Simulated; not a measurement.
System: rock-salt BaTe. Method: BLYP (PAW).

Run with plane-wave cutoff 520 eV, 8×8×8 k mesh, Fermi–Dirac smearing 0.01 eV, scalar-relativistic PAW data made under PBE.

A third-order Birch–Murnaghan fit to the energies gives V0 = 46.717 Å³/atom, B0 = 25.5 GPa, B′ = 4.4.

| V (Å³/atom) | P (GPa) |
|---|---|
| 43.943 | … |
| 44.878 | 1.119 |
| 45.813 | … |
| 46.747 | -0.016 |
| 47.682 | -0.498 |
| 48.617 | -0.931 |
| 49.552 | -1.319 |

Question: Estimate the withheld pressures from this fit; the answers are the runs' own values.

Answer: 
- 43.943, P (GPa): 1.786
- 45.813, P (GPa): 0.520

The formula P = (3/2) B0 (x^(7/3) − x^(5/3)) [1 + (3/4)(B′ − 4)(x^(2/3) − 1)] with x = V0/V meets the computed pressures within 0.01 GPa when these rounded values are put in.

Measured, for comparison: equilibrium volume per atom 43.00 Å³/atom (room temperature, no zero-point or thermal correction; as tabulated in Lucero et al. (2012), arXiv:1111.4515). The computed equilibrium volume is larger than the measured one.

Spin–orbit coupling is not included.

The computed numbers hold no vibrational or temperature effects.

Cost on a shared machine: very roughly 30 core-seconds.
